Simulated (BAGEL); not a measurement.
# HF/6-31G(d) (density fitting with qzvpp-jkfit, spherical functions) run of CH3Cl (chloromethane)

Aim: the vertical ionisation energy of CH3Cl (chloromethane) at HF/6-31G* (density fitting with qzvpp-jkfit, spherical functions), from 2 runs. 

Program for the calculation: BAGEL 1.2.2.

5 further runs of the same task are left out: 1 that didn't finish, 4 set aside as unsound or not needed. Runs told in other sessions of the task aren't counted.

**Experimental background.**

From NIST CCCBDB, for the gas: vertical ionisation energy 11.29 eV; dipole moment 1.87 D.

How close the calculation comes is told below.

## Step 1: Starting point

The species is CH3Cl (5 atoms), meant as a singlet with charge 0. SMILES: `CCl`. The shape is that of a PBE0-D4/def2-TZVP optimisation.

Bond lengths: C1–Cl2 1.773 Å, C1–H3 1.087 Å, C1–H4 1.088 Å, C1–H5 1.088 Å. Angles: Cl2–C1–H3 108.7°, Cl2–C1–H4 108.7°, Cl2–C1–H5 108.6°, H3–C1–H4 110.3°, H3–C1–H5 110.3°, H4–C1–H5 110.3°.

## Step 2: A single-point energy at HF/6-31G(d) (density fitting with qzvpp-jkfit, spherical functions)

The input, input.json:

```json
{ "bagel" : [

{
  "title" : "molecule",
  "basis" : "6-31gs.json",
  "df_basis" : "qzvpp-jkfit",
  "angstrom" : true,
  "geometry" : [
    { "atom" : "C", "xyz" : [      -0.120900,       0.010000,       0.051300 ] },
    { "atom" : "Cl", "xyz" : [       1.469400,      -0.290800,      -0.672500 ] },
    { "atom" : "H", "xyz" : [      -0.284800,      -0.715400,       0.844700 ] },
    { "atom" : "H", "xyz" : [      -0.880000,      -0.097100,      -0.720100 ] },
    { "atom" : "H", "xyz" : [      -0.133800,       1.019700,       0.455100 ] }
  ]
},

{ "title" : "hf" },

{ "title" : "print", "file" : "orbitals.molden", "orbitals" : true }

]}
```

The basis set 6-31G* is read from a file made from the Basis Set Exchange's data (not shown).

Command:

```sh
BAGEL_NUM_THREADS=1 BAGEL input.json > input.out
```

Log:

```text
* using 1 threads per process

  ===============================================================
  ===============================================================

  *** Geometry ***

  { "atom" : "C", "xyz" : [     -0.228468,      0.018897,      0.096943 ] },
  { "atom" : "Cl", "xyz" : [      2.776764,     -0.549532,     -1.270841 ] },
  { "atom" : "H", "xyz" : [     -0.538194,     -1.351910,      1.596252 ] },
  { "atom" : "H", "xyz" : [     -1.662959,     -0.183492,     -1.360792 ] },
  { "atom" : "H", "xyz" : [     -0.252845,      1.926954,      0.860014 ] },

  Number of auxiliary basis functions:      257

  Since a DF basis is specified, we compute 2- and 3-index integrals:
    o Being stored without compression. Storage requirement is 0.003 GB

  Number of basis functions:       38
  Number of electrons      :       26

    * METHOD: MOLECULE                             0.08

  *** RHF ***

  === Nuclear Repulsion ===
    51.5382871537

      * DIIS with orbital gradients will be used.

  === RHF iteration (6-31gs.json) ===
      0       -499.06196273          0.01351691           0.01
      1       -499.08908025          0.00314190           0.01
      2       -499.09076951          0.00077040           0.01
      3       -499.09091910          0.00017168           0.01
      4       -499.09092526          0.00005531           0.01
      5       -499.09092603          0.00001796           0.01
      6       -499.09092610          0.00000442           0.01
      7       -499.09092611          0.00000101           0.01
      8       -499.09092611          0.00000020           0.01
      9       -499.09092611          0.00000005           0.01
     10       -499.09092611          0.00000001           0.01
     11       -499.09092611          0.00000000           0.01
    * SCF iteration converged.

    * Permanent dipole moment:
           (    0.774225,    -0.146455,    -0.352374) a.u.

    * METHOD: HF                                   0.18

    * METHOD: PRINT                                0.01

  ===============================================================
```

Run time: 0.4 s. Hardware: 1 thread of Arm Neoverse N1, shared host.

## Step 3: The doublet cation at the same level

The input, calc.json:

```json
{ "bagel" : [

{
  "title" : "molecule",
  "basis" : "6-31gs.json",
  "df_basis" : "qzvpp-jkfit",
  "angstrom" : "true",
  "geometry" : [
    { "atom" : "C", "xyz" : [   -0.120900,    0.010000,    0.051300 ] },
    { "atom" : "Cl", "xyz" : [    1.469400,   -0.290800,   -0.672500 ] },
    { "atom" : "H", "xyz" : [   -0.284800,   -0.715400,    0.844700 ] },
    { "atom" : "H", "xyz" : [   -0.880000,   -0.097100,   -0.720100 ] },
    { "atom" : "H", "xyz" : [   -0.133800,    1.019700,    0.455100 ] }
  ]
},
{
  "title" : "uhf",
  "charge" : 1,
  "nopen" : 1
},
{
  "title" : "print",
  "file" : "orbitals.molden",
  "orbitals" : "true"
}

]}
```

The basis set 6-31G* is read from a file made from the Basis Set Exchange's data (not shown).

Command:

```sh
BAGEL_NUM_THREADS=1 BAGEL calc.json > calc.out
```

Log:

```text
* using 1 threads per process

  ===============================================================
  ===============================================================

  *** Geometry ***

  { "atom" : "C", "xyz" : [     -0.228468,      0.018897,      0.096943 ] },
  { "atom" : "Cl", "xyz" : [      2.776764,     -0.549532,     -1.270841 ] },
  { "atom" : "H", "xyz" : [     -0.538194,     -1.351910,      1.596252 ] },
  { "atom" : "H", "xyz" : [     -1.662959,     -0.183492,     -1.360792 ] },
  { "atom" : "H", "xyz" : [     -0.252845,      1.926954,      0.860014 ] },

  Number of auxiliary basis functions:      257

  Since a DF basis is specified, we compute 2- and 3-index integrals:
    o Being stored without compression. Storage requirement is 0.003 GB

  Number of basis functions:       38
  Number of electrons      :       26

    * METHOD: MOLECULE                             0.08

  *** Open-shell HF ***

  === Nuclear Repulsion ===
    51.5382871537

      * DIIS with orbital gradients will be used.

  === UHF iteration (6-31gs.json) ===
      0       -498.64028850          0.02989716           0.02
      1       -498.69199209          0.01145856           0.02
      2       -498.70291197          0.00562430           0.02
      3       -498.70673061          0.00344376           0.02
      4       -498.70922412          0.00110559           0.02
      5       -498.70939688          0.00029915           0.02
      6       -498.70941861          0.00004915           0.02
      7       -498.70942038          0.00001180           0.02
      8       -498.70942086          0.00000316           0.02
      9       -498.70942098          0.00000157           0.02
     10       -498.70942103          0.00000062           0.02
     11       -498.70942103          0.00000023           0.02
     12       -498.70942103          0.00000014           0.02
     13       -498.70942103          0.00000008           0.02
     14       -498.70942103          0.00000004           0.02
     15       -498.70942103          0.00000003           0.02
[... 50 lines of this table left out ...]
     66       -498.70942105          0.00000043           0.02
     67       -498.70942105          0.00000007           0.02
     68       -498.70942105          0.00000016           0.02
     69       -498.70942105          0.00000005           0.02
     70       -498.70942105          0.00000006           0.02
     71       -498.70942105          0.00000003           0.02
     72       -498.70942105          0.00000001           0.02
     73       -498.70942105          0.00000000           0.02
    * SCF iteration converged.

    * S^2 (UHF) is 0.7581

    * Permanent dipole moment:
           (    0.453712,    -0.107551,    -0.188882) a.u.

    * METHOD: UHF                                  1.32

    * METHOD: PRINT                                0.01

  ===============================================================
```

Run time: 1.6 s. Hardware: 1 thread of Arm Neoverse N1, shared host.

## Step 4: Results

Level: HF/6-31G* (density fitting with qzvpp-jkfit, spherical functions).

```
                                          quantity          value
                       singlet CH3Cl: total energy  -499.09093 Eh
                      singlet CH3Cl: dipole moment         2.19 D
                        singlet CH3Cl: HOMO energy      -11.82 eV
                        singlet CH3Cl: LUMO energy        5.36 eV
                      singlet CH3Cl: HOMO–LUMO gap       17.18 eV
                      doublet cation: total energy  -498.70942 Eh
                              doublet cation: ⟨S²⟩          0.758
vertical ionisation energy (to the doublet cation)      10.381 eV
```

What this shows: The vertical ionisation energy comes to 10.38 eV (1002 kJ/mol). The negative HOMO energy of the first species, 11.82 eV, lies 1.44 eV above that difference. The measured vertical value is 11.29 eV (NIST CCCBDB): this level is 0.91 eV (8 %) too low. At HF/6-31G*: The measured dipole moment is 1.87 D (NIST CCCBDB); the computed value is 0.32 D (17 %) too high.
